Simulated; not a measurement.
BeTe (zinc blende): measured values beside static-lattice DFT from the program (plane waves, PAW), each functional on its own relaxed cell.

Basis and source of the measured values:
- a, V: temperature not stated; as given in Fabio Bernardini, Maria Peressi, Vincenzo Fiorentini, Physical review. B, Condensed matter (2000), arXiv:cond-mat/0007180
- B₀: room temperature; as given in arXiv:2303.01780
- gap: temperature not stated; as given in arXiv:1807.05623

```
quantity                           measured  PBEsol
---------------------------------  --------  ------
a (Å)                                 5.626   5.604
V (Å³/atom)                           22.26   22.00
B₀ (GPa)                               67.0    60.3
gap (eV)                               2.80    1.84
gap with spin–orbit coupling (eV)      2.80    1.54
```

Where the basis is not the static lattice, differences also hold thermal and zero-point effects, which the calculations leave out.

The cell was relaxed under the symmetry of its start. Spin–orbit coupling is left out wherever it is not named.

Potentials: the later of the program's two PAW sets.

The program is a plane-wave DFT code.
